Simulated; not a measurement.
# PH₃+ (quartet): correlated methods under varied settings

What do other methods and options give for PH₃+ (quartet) at this geometry, and how long do they take?

The runs use an electronic-structure code, Gaussian basis; the settings change from run to run.

15 further runs of the same task are left out: 7 that didn't finish, 8 set aside as unsound or not needed.

## Step 1: The system

The geometry is a PBE0/def2-TZVP stationary point (not a proven minimum) of the parent state, kept for this charge and spin.

4 atoms, charge 1, spin multiplicity 4.

Atoms are counted from 1 here; the program's logs count them from 0.

Bond lengths: P1–H2 1.405 Å, P1–H3 1.405 Å, P1–H4 1.405 Å. Angles: H2–P1–H3 113.3°, H2–P1–H4 113.3°, H3–P1–H4 113.3°.

## Step 2: BCCD(T) on UHF/def2-SVP

Input file in.yaml:

```yaml
crystal:
  periodic: [false, false, false]
  atoms:
    - {symbol: P, position_ang: [0.000079, -0.000045, -0.032941]}
    - {symbol: H, position_ang: [1.354052, 0.014506, 0.340675]}
    - {symbol: H, position_ang: [-0.690409, 1.166785, 0.334178]}
    - {symbol: H, position_ang: [-0.666085, -1.179917, 0.337423]}
basis:
  gaussian: {orbitals: def2-SVP}
total_charge: 1
magnetization: {spin_polarized: true, initial_magnetization: 3}
correlation: {method: bccd_t, electrons: valence, diis_vectors: 1}
scf: {omitted_lower_state_checks: [cluster_reference]}
```

The run is started by

```console
> dft run in.yaml --threads 1 --pin off --events-out ev --progress --plain --max-ram 2393MiB
```

Output:

```text
Functional definition: HF
  name "HF"
  cite "Fock, Z. Phys. 61, 126 (1930) doi:10.1007/BF01340294"
  parent pbe
  exchange = exact_x
  correlation = 0
these checks for a lower state are left out or cut short: cluster_reference
317 factors; integrals over basis functions are off by at most 1.1e-3 eV
mean field evaluation 1: about -9295.9264 eV, gradient 9.3e0 eV
mean field evaluation 2: about -9295.9295 eV, gradient 9.3e0 eV
mean field evaluation 4: about -9297.2162 eV, gradient 2.1e0 eV
mean field evaluation 8: about -9297.6745 eV, gradient 3.8e-1 eV
mean field evaluation 16: about -9297.3513 eV, gradient 1.1e-1 eV
mean field evaluation 32: about -9297.5031 eV, gradient 1.6e0 eV
mean field evaluation 64: about -9297.3752 eV, gradient 1.4e0 eV
mean field -9297.68946508 eV, -341.6837856412 hartree, gradient 8.9e-6 eV, S^2 3.758009; 7 other end points of the search recorded, 0 dependent functions left out
5 core orbitals not correlated: weight in the atoms' cores, before any rotation towards them, 1.000 or more for the frozen orbitals, at most 0.000 for the correlated occupied ones
reference -9297.68946508 eV, -341.6837856412 hartree; 5, 2 occupied and 23, 26 virtual orbitals, 317 factors
second order -2.50691008 eV of doubles, -0.00000000 eV of singles
cycle   1  -2.99307384 eV  change   -4.9e-1 eV  update   5.6e-2
cycle   2  -3.18786063 eV  change   -1.9e-1 eV  update   2.6e-2
cycle   3  -3.20824409 eV  change   -2.0e-2 eV  update   1.3e-2
cycle   4  -3.21129757 eV  change   -3.1e-3 eV  update   8.2e-3
cycle   5  -3.20987259 eV  change    1.4e-3 eV  update   5.7e-3
cycle   6  -3.20950113 eV  change    3.7e-4 eV  update   4.6e-3
cycle   7  -3.21053789 eV  change   -1.0e-3 eV  update   3.8e-3
cycle   8  -3.21274015 eV  change   -2.2e-3 eV  update   3.0e-3
cycle   9  -3.21475588 eV  change   -2.0e-3 eV  update   2.1e-3
cycle  10  -3.21549890 eV  change   -7.4e-4 eV  update   1.5e-3
cycle  11  -3.21567825 eV  change   -1.8e-4 eV  update   1.1e-3
cycle  12  -3.21552403 eV  change    1.5e-4 eV  update   9.0e-4
cycle  13  -3.21524035 eV  change    2.8e-4 eV  update   7.5e-4
cycle  14  -3.21496820 eV  change    2.7e-4 eV  update   6.4e-4
cycle  15  -3.21469420 eV  change    2.7e-4 eV  update   5.7e-4
cycle  16  -3.21448247 eV  change    2.1e-4 eV  update   5.0e-4
cycle  17  -3.21425968 eV  change    2.2e-4 eV  update   4.5e-4
cycle  18  -3.21408222 eV  change    1.8e-4 eV  update   3.9e-4
cycle  19  -3.21392558 eV  change    1.6e-4 eV  update   3.3e-4
cycle  20  -3.21384550 eV  change    8.0e-5 eV  update   2.6e-4
cycle  21  -3.21381738 eV  change    2.8e-5 eV  update   2.1e-4
cycle  22  -3.21383070 eV  change   -1.3e-5 eV  update   1.6e-4
cycle  23  -3.21386424 eV  change   -3.4e-5 eV  update   1.4e-4
cycle  24  -3.21390187 eV  change   -3.8e-5 eV  update   1.2e-4
cycle  25  -3.21394760 eV  change   -4.6e-5 eV  update   1.1e-4
cycle  26  -3.21398889 eV  change   -4.1e-5 eV  update   9.8e-5
cycle  27  -3.21403805 eV  change   -4.9e-5 eV  update   8.8e-5
cycle  28  -3.21407835 eV  change   -4.0e-5 eV  update   7.6e-5
cycle  29  -3.21411434 eV  change   -3.6e-5 eV  update   6.4e-5
cycle  30  -3.21413074 eV  change   -1.6e-5 eV  update   5.1e-5
cycle  31  -3.21413566 eV  change   -4.9e-6 eV  update   4.1e-5
cycle  32  -3.21413102 eV  change    4.6e-6 eV  update   3.3e-5
cycle  33  -3.21412263 eV  change    8.4e-6 eV  update   2.8e-5
cycle  34  -3.21411448 eV  change    8.1e-6 eV  update   2.4e-5
cycle  35  -3.21410516 eV  change    9.3e-6 eV  update   2.1e-5
cycle  36  -3.21409681 eV  change    8.4e-6 eV  update   1.9e-5
cycle  37  -3.21408688 eV  change    9.9e-6 eV  update   1.7e-5
cycle  38  -3.21407910 eV  change    7.8e-6 eV  update   1.5e-5
cycle  39  -3.21407211 eV  change    7.0e-6 eV  update   1.3e-5
cycle  40  -3.21406952 eV  change    2.6e-6 eV  update   1.0e-5
cycle  41  -3.21406862 eV  change    9.0e-7 eV  update   8.1e-6
cycle  42  -3.21406966 eV  change   -1.0e-6 eV  update   6.4e-6
cycle  43  -3.21407155 eV  change   -1.9e-6 eV  update   5.4e-6
cycle  44  -3.21407284 eV  change   -1.3e-6 eV  update   4.7e-6
cycle  45  -3.21407550 eV  change   -2.7e-6 eV  update   4.3e-6
cycle  46  -3.21407674 eV  change   -1.2e-6 eV  update   3.6e-6
perturbative correction -0.10599771 eV, -0.0038953438 hartree
Total energy: -9301.00953953 eV, -341.8057961269 hartree
Checks for a lower state left out: cluster_reference
```

It took 1.9 s on 1 thread of Arm Neoverse N1, shared host.

From the report: ⟨S²⟩ of the determinant 3.758 (pure quartet: 3.75); correlation -3.3201 eV; largest double amplitude 0.09.

## Step 3: MP2 on UHF/6-31G

in.yaml, as its differences from that of step 2:

```diff
@@ -8,6 +8,5 @@
 basis:
-  gaussian: {orbitals: def2-SVP}
+  gaussian: {orbitals: 6-31G}
 total_charge: 1
 magnetization: {spin_polarized: true, initial_magnetization: 3}
-correlation: {method: bccd_t, electrons: valence, diis_vectors: 1}
-scf: {omitted_lower_state_checks: [cluster_reference]}
+correlation: {method: mp2, electrons: outside_noble_gas}
```

Same command.

Output:

```text
Functional definition: HF
  name "HF"
  cite "Fock, Z. Phys. 61, 126 (1930) doi:10.1007/BF01340294"
  parent pbe
  exchange = exact_x
  correlation = 0
236 factors; integrals over basis functions are off by at most 2.3e-4 eV
mean field evaluation 1: about -9296.9287 eV, gradient 7.1e0 eV
mean field evaluation 2: about -9296.9387 eV, gradient 7.1e0 eV
mean field evaluation 4: about -9297.9228 eV, gradient 2.0e0 eV
mean field evaluation 8: about -9298.5701 eV, gradient 3.0e-1 eV
mean field evaluation 16: about -9297.8955 eV, gradient 2.1e0 eV
mean field evaluation 32: about -9298.5768 eV, gradient 1.7e-5 eV
mean field -9298.57681464 eV, -341.7163951362 hartree, gradient 2.7e-6 eV, S^2 3.754871; 3 other end points of the search recorded, 0 dependent functions left out
5 core orbitals not correlated: weight in the atoms' cores, before any rotation towards them, 1.000 or more for the frozen orbitals, at most 0.000 for the correlated occupied ones
reference -9298.57681464 eV, -341.7163951362 hartree; 5, 2 occupied and 9, 12 virtual orbitals, 236 factors
second order -1.07724014 eV of doubles, -0.00000000 eV of singles
Total energy: -9299.65405478 eV, -341.7559829812 hartree
```

It took 0.24 s on 1 thread of Arm Neoverse N1, shared host.

From the report: ⟨S²⟩ of the determinant 3.755 (pure quartet: 3.75).

## Step 4: MP2 on UHF/6-31G

in.yaml, as its differences from that of step 3:

```diff
@@ -12 +12,2 @@
 correlation: {method: mp2, electrons: outside_noble_gas}
+output: {forces: true}
```

The command is unchanged.

Output:

```text
Functional definition: HF
  name "HF"
  cite "Fock, Z. Phys. 61, 126 (1930) doi:10.1007/BF01340294"
  parent pbe
  exchange = exact_x
  correlation = 0
236 factors; integrals over basis functions are off by at most 2.3e-4 eV
mean field evaluation 1: about -9296.9287 eV, gradient 7.1e0 eV
mean field evaluation 2: about -9296.9387 eV, gradient 7.1e0 eV
mean field evaluation 4: about -9297.9228 eV, gradient 2.0e0 eV
mean field evaluation 8: about -9298.5701 eV, gradient 3.0e-1 eV
mean field evaluation 16: about -9297.8955 eV, gradient 2.1e0 eV
mean field evaluation 32: about -9298.5768 eV, gradient 1.7e-5 eV
mean field -9298.57681464 eV, -341.7163951362 hartree, gradient 2.7e-6 eV, S^2 3.754871; 3 other end points of the search recorded, 0 dependent functions left out
5 core orbitals not correlated: weight in the atoms' cores, before any rotation towards them, 1.000 or more for the frozen orbitals, at most 0.000 for the correlated occupied ones
reference -9298.57681464 eV, -341.7163951362 hartree; 5, 2 occupied and 9, 12 virtual orbitals, 236 factors
second order -1.07724014 eV of doubles, -0.00000000 eV of singles
the calculation of the forces begins
Total energy: -9299.65405478 eV, -341.7559829812 hartree
Atom 0 at     0.000079    -0.000045    -0.032941 Å, force   -13.583329    -0.145230    -3.207913 eV/Å
Atom 1 at     1.354052     0.014506     0.340675 Å, force    14.431660     0.154524     3.569895 eV/Å
Atom 2 at    -0.690409     1.166785     0.334178 Å, force    -0.436066     1.143465    -0.182579 eV/Å
Atom 3 at    -0.666085    -1.179917     0.337423 Å, force    -0.412265    -1.152758    -0.179404 eV/Å
Dipole moment:    -0.139442    -0.001381     0.046626 e Å
```

Run time: 0.33 s. Hardware: 1 thread of Arm Neoverse N1, shared host.

From the report: ⟨S²⟩ of the determinant 3.755 (pure quartet: 3.75).

## Step 5: CCSDT on UHF/6-31G

in.yaml, as its differences from that of step 4:

```diff
@@ -8,6 +8,6 @@
 basis:
-  gaussian: {orbitals: 6-31G}
+  gaussian: {orbitals: 6-31G, fitting: {mean_field: def2-universal-jkfit}}
 total_charge: 1
 magnetization: {spin_polarized: true, initial_magnetization: 3}
-correlation: {method: mp2, electrons: outside_noble_gas}
-output: {forces: true}
+correlation: {method: ccsdt, electrons: outside_noble_gas, diis_vectors: 2}
+scf: {omitted_lower_state_checks: [cluster_reference]}
```

The command is unchanged.

Output:

```text
Functional definition: HF
  name "HF"
  cite "Fock, Z. Phys. 61, 126 (1930) doi:10.1007/BF01340294"
  parent pbe
  exchange = exact_x
  correlation = 0
these checks for a lower state are left out or cut short: cluster_reference
182 factors; integrals over basis functions are off by at most 8.5e-2 eV
mean field evaluation 1: about -9296.9384 eV, gradient 7.1e0 eV
mean field evaluation 2: about -9297.6207 eV, gradient 3.1e0 eV
mean field evaluation 4: about -9298.1532 eV, gradient 1.7e0 eV
mean field evaluation 8: about -9298.5750 eV, gradient 1.7e-1 eV
mean field evaluation 16: about -9298.0227 eV, gradient 2.3e-3 eV
mean field -9298.57591377 eV, -341.7163620300 hartree, gradient 1.8e-6 eV, S^2 3.754872; 2 other end points of the search recorded, 0 dependent functions left out
5 core orbitals not correlated: weight in the atoms' cores, before any rotation towards them, 1.000 or more for the frozen orbitals, at most 0.000 for the correlated occupied ones
reference -9298.57591377 eV, -341.7163620300 hartree; 5, 2 occupied and 9, 12 virtual orbitals, 182 factors
second order -1.07548839 eV of doubles, -0.00000000 eV of singles
cycle   1  -1.36604813 eV  change   -2.9e-1 eV  update   4.9e-2
cycle   2  -1.54681002 eV  change   -1.8e-1 eV  update   2.5e-2
cycle   3  -1.56866220 eV  change   -2.2e-2 eV  update   1.1e-2
cycle   4  -1.57395736 eV  change   -5.3e-3 eV  update   7.7e-3
cycle   5  -1.57610399 eV  change   -2.1e-3 eV  update   7.0e-3
cycle   6  -1.57902761 eV  change   -2.9e-3 eV  update   6.6e-3
cycle   7  -1.58721812 eV  change   -8.2e-3 eV  update   6.1e-3
cycle   8  -1.59976730 eV  change   -1.3e-2 eV  update   5.5e-3
cycle   9  -1.61251445 eV  change   -1.3e-2 eV  update   4.8e-3
cycle  10  -1.62601434 eV  change   -1.3e-2 eV  update   4.0e-3
cycle  11  -1.63246891 eV  change   -6.5e-3 eV  update   2.8e-3
cycle  12  -1.63500796 eV  change   -2.5e-3 eV  update   2.0e-3
cycle  13  -1.63585064 eV  change   -8.4e-4 eV  update   1.6e-3
cycle  14  -1.63643053 eV  change   -5.8e-4 eV  update   1.4e-3
cycle  15  -1.63665357 eV  change   -2.2e-4 eV  update   1.3e-3
cycle  16  -1.63673870 eV  change   -8.5e-5 eV  update   1.1e-3
cycle  17  -1.63681720 eV  change   -7.8e-5 eV  update   1.1e-3
cycle  18  -1.63709516 eV  change   -2.8e-4 eV  update   1.0e-3
cycle  19  -1.63806897 eV  change   -9.7e-4 eV  update   1.0e-3
cycle  20  -1.64026480 eV  change   -2.2e-3 eV  update   9.2e-4
cycle  21  -1.64235765 eV  change   -2.1e-3 eV  update   7.6e-4
cycle  22  -1.64369145 eV  change   -1.3e-3 eV  update   6.2e-4
cycle  23  -1.64462328 eV  change   -9.3e-4 eV  update   4.7e-4
cycle  24  -1.64529319 eV  change   -6.7e-4 eV  update   3.3e-4
cycle  25  -1.64561877 eV  change   -3.3e-4 eV  update   2.1e-4
cycle  26  -1.64577117 eV  change   -1.5e-4 eV  update   1.3e-4
cycle  27  -1.64585010 eV  change   -7.9e-5 eV  update   7.8e-5
cycle  28  -1.64588621 eV  change   -3.6e-5 eV  update   4.6e-5
cycle  29  -1.64590498 eV  change   -1.9e-5 eV  update   3.1e-5
cycle  30  -1.64591455 eV  change   -9.6e-6 eV  update   2.3e-5
cycle  31  -1.64591789 eV  change   -3.3e-6 eV  update   1.8e-5
cycle  32  -1.64592070 eV  change   -2.8e-6 eV  update   1.6e-5
cycle  33  -1.64592372 eV  change   -3.0e-6 eV  update   1.3e-5
cycle  34  -1.64592892 eV  change   -5.2e-6 eV  update   1.2e-5
cycle  35  -1.64593711 eV  change   -8.2e-6 eV  update   1.1e-5
cycle  36  -1.64595226 eV  change   -1.5e-5 eV  update   1.1e-5
cycle  37  -1.64597769 eV  change   -2.5e-5 eV  update   9.5e-6
cycle  38  -1.64601080 eV  change   -3.3e-5 eV  update   7.4e-6
cycle  39  -1.64602459 eV  change   -1.4e-5 eV  update   4.6e-6
cycle  40  -1.64602998 eV  change   -5.4e-6 eV  update   2.8e-6
cycle  41  -1.64603179 eV  change   -1.8e-6 eV  update   1.5e-6
cycle  42  -1.64603218 eV  change   -3.9e-7 eV  update   9.2e-7
cycle  43  -1.64603227 eV  change   -8.7e-8 eV  update   8.6e-7
cycle   1  -1.64603206 eV  update   8.4e-7
cycle   2  -1.64603164 eV  change    4.3e-7 eV  update   8.1e-7
cycle   3  -1.64603114 eV  change    5.0e-7 eV  update   7.3e-7
cycle   4  -1.64603068 eV  change    4.6e-7 eV  update   6.9e-7
cycle   5  -1.64602904 eV  change    1.6e-6 eV  update   6.4e-7
cycle   6  -1.64602729 eV  change    1.7e-6 eV  update   4.9e-7
cycle   7  -1.64602634 eV  change    9.6e-7 eV  update   3.7e-7
cycle   8  -1.64602547 eV  change    8.6e-7 eV  update   2.8e-7
cycle   9  -1.64602502 eV  change    4.6e-7 eV  update   1.6e-7
Total energy: -9300.22193879 eV, -341.7768523336 hartree
Checks for a lower state left out: cluster_reference
```

It took 2.3 s on 1 thread of Arm Neoverse N1, shared host.

From the report: ⟨S²⟩ of the determinant 3.755 (pure quartet: 3.75); correlation -1.6460 eV; T1 0.080; largest double amplitude 0.40.

## Step 6: HF/cc-pVDZ

Input file in.yaml:

```yaml
crystal:
  periodic: [false, false, false]
  atoms:
    - {symbol: P, position_ang: [0.000079, -0.000045, -0.032941]}
    - {symbol: H, position_ang: [1.354052, 0.014506, 0.340675]}
    - {symbol: H, position_ang: [-0.690409, 1.166785, 0.334178]}
    - {symbol: H, position_ang: [-0.666085, -1.179917, 0.337423]}
basis:
  gaussian: {orbitals: cc-pVDZ}
total_charge: 1
magnetization: {spin_polarized: true, initial_magnetization: 3}
hamiltonian: {xc: hf}
scf: {lower_state_search: light}
output: {forces: true, orbitals: {seedname: orbitals}}
```

Launched as before.

Output:

```text
Functional definition: HF
  name "HF"
  cite "Fock, Z. Phys. 61, 126 (1930) doi:10.1007/BF01340294"
  parent pbe
  exchange = exact_x
  correlation = 0
321 factors; integrals over basis functions are off by at most 1.2e-3 eV
mean field evaluation 1: about -9298.8874 eV, gradient 9.2e0 eV
mean field evaluation 2: about -9298.9476 eV, gradient 9.2e0 eV
mean field evaluation 4: about -9300.2231 eV, gradient 2.0e0 eV
mean field evaluation 8: about -9300.6720 eV, gradient 3.8e-1 eV
mean field evaluation 16: about -9300.6944 eV, gradient 1.7e-5 eV
mean field evaluation 32: about -9300.0744 eV, gradient 1.6e0 eV
mean field evaluation 64: about -9296.1149 eV, gradient 1.5e1 eV
mean field evaluation 96: about -9300.4587 eV, gradient 7.5e-1 eV
mean field evaluation 128: about -9300.6709 eV, gradient 4.8e-1 eV
mean field evaluation 160: about -9300.3157 eV, gradient 1.4e0 eV
mean field -9300.69442859 eV, -341.7942160135 hartree, gradient 1.8e-5 eV, S^2 3.758560; 4 other end points of the search recorded, 0 dependent functions left out
the calculation of the forces begins
reference -9300.69442859 eV, -341.7942160135 hartree; 10, 7 occupied and 23, 26 virtual orbitals, 321 factors
Total energy: -9300.69442859 eV, -341.7942160135 hartree
Atom 0 at     0.000079    -0.000045    -0.032941 Å, force   -12.489479    -0.132668    -2.322619 eV/Å
Atom 1 at     1.354052     0.014506     0.340675 Å, force    12.957428     0.138555     3.072404 eV/Å
Atom 2 at    -0.690409     1.166785     0.334178 Å, force    -0.241843     0.756173    -0.375942 eV/Å
Atom 3 at    -0.666085    -1.179917     0.337423 Å, force    -0.226106    -0.762060    -0.373843 eV/Å
Dipole moment:    -0.065511    -0.000609     0.050760 e Å
```

It took 0.87 s on 1 thread of Arm Neoverse N1, shared host.

From the report: ⟨S²⟩ of the determinant 3.759 (pure quartet: 3.75).

## Step 7: BCCD(T)/6-31G

Input file in.yaml:

```yaml
crystal:
  periodic: [false, false, false]
  atoms:
    - {symbol: P, position_ang: [0.000079, -0.000045, -0.032941]}
    - {symbol: H, position_ang: [1.354052, 0.014506, 0.340675]}
    - {symbol: H, position_ang: [-0.690409, 1.166785, 0.334178]}
    - {symbol: H, position_ang: [-0.666085, -1.179917, 0.337423]}
basis:
  gaussian: {orbitals: 6-31G, point_charges: [{charge: -0.50, position_ang: [5.952, -0.462, -0.258]}]}
total_charge: 1
magnetization: {spin_polarized: false, initial_magnetization: 3}
hamiltonian: {xc: {name: B3LYP}}
correlation: {method: bccd_t, electrons: outside_noble_gas, diis_vectors: 4}
scf: {lower_state_search: off}
```

Launched as before.

Output:

```text
Functional definition: B3LYP
  name "B3LYP"
  cite "Stephens, Devlin, Chabalowski & Frisch, J. Phys. Chem. 98, 11623 (1994) doi:10.1021/j100096a001"
  cite "Becke, Phys. Rev. A 38, 3098 (1988) doi:10.1103/PhysRevA.38.3098"
  cite "Lee, Yang & Parr, Phys. Rev. B 37, 785 (1988) doi:10.1103/PhysRevB.37.785"
  cite "Vosko, Wilk & Nusair, Can. J. Phys. 58, 1200 (1980) doi:10.1139/p80-159"
  parameter a0 = 0.2
  parameter ax = 0.72
  parameter ac = 0.81
  exchange = (1 - a0 - ax)*slater_x + ax*b88_x + a0*exact_x
  correlation = (1 - ac)*vwn_rpa_c + ac*lyp_c
these checks for a lower state are left out or cut short: stability, starts, cluster_reference, orbital_swaps, neighbouring_geometries, increment
236 factors; integrals over basis functions are off by at most 2.3e-4 eV
mean field evaluation 1: about -9316.2748 eV, gradient 9.0e0 eV
mean field evaluation 2: about -9316.3543 eV, gradient 8.9e0 eV
mean field evaluation 4: about -9317.0608 eV, gradient 3.6e0 eV
mean field evaluation 8: about -9317.2949 eV, gradient 6.4e-1 eV
mean field evaluation 16: about -9317.3203 eV, gradient 1.3e-2 eV
mean field -9317.32031643 eV, -342.4052061223 hartree, gradient 3.4e-6 eV, S^2 3.750000; 0 other end points of the search recorded, 0 dependent functions left out
5 core orbitals not correlated: weight in the atoms' cores, before any rotation towards them, 1.000 or more for the frozen orbitals, at most 0.000 for the correlated occupied ones
reference -9299.27507784 eV, -341.7420558357 hartree; 5, 2 occupied and 9, 12 virtual orbitals, 236 factors
second order -1.24418561 eV of doubles, -0.16814463 eV of singles
cycle   1  -1.78634778 eV  change   -3.7e-1 eV  update   6.2e-2
cycle   2  -1.97632032 eV  change   -1.9e-1 eV  update   3.3e-2
cycle   3  -1.99023771 eV  change   -1.4e-2 eV  update   1.6e-2
cycle   4  -1.99438902 eV  change   -4.2e-3 eV  update   8.3e-3
cycle   5  -1.98819062 eV  change    6.2e-3 eV  update   3.9e-3
cycle   6  -1.99225505 eV  change   -4.1e-3 eV  update   2.7e-3
cycle   7  -1.99202872 eV  change    2.3e-4 eV  update   2.0e-3
cycle   8  -1.99255039 eV  change   -5.2e-4 eV  update   1.8e-3
cycle   9  -1.99428856 eV  change   -1.7e-3 eV  update   1.4e-3
cycle  10  -1.99687175 eV  change   -2.6e-3 eV  update   9.3e-4
cycle  11  -1.99768954 eV  change   -8.2e-4 eV  update   3.4e-4
cycle  12  -1.99787679 eV  change   -1.9e-4 eV  update   1.2e-4
cycle  13  -1.99792892 eV  change   -5.2e-5 eV  update   4.8e-5
cycle  14  -1.99794321 eV  change   -1.4e-5 eV  update   2.8e-5
cycle  15  -1.99795226 eV  change   -9.1e-6 eV  update   2.3e-5
cycle  16  -1.99795812 eV  change   -5.9e-6 eV  update   2.1e-5
cycle  17  -1.99796058 eV  change   -2.5e-6 eV  update   2.0e-5
cycle  18  -1.99796515 eV  change   -4.6e-6 eV  update   1.8e-5
cycle  19  -1.99796982 eV  change   -4.7e-6 eV  update   1.5e-5
cycle  20  -1.99797093 eV  change   -1.1e-6 eV  update   1.1e-5
cycle  21  -1.99796700 eV  change    3.9e-6 eV  update   8.6e-6
cycle  22  -1.99796115 eV  change    5.9e-6 eV  update   7.2e-6
cycle  23  -1.99795847 eV  change    2.7e-6 eV  update   5.9e-6
perturbative correction -0.03574843 eV, -0.0013137305 hartree
Total energy: -9301.30878475 eV, -341.8167931859 hartree
Checks for a lower state left out: stability, starts, cluster_reference, orbital_swaps, neighbouring_geometries, increment
```

Run time: 1 s. Hardware: 1 thread of Arm Neoverse N1, shared host.

From the report: correlation -2.0337 eV; largest double amplitude 0.11.

(Continued in part 2 of 2.)
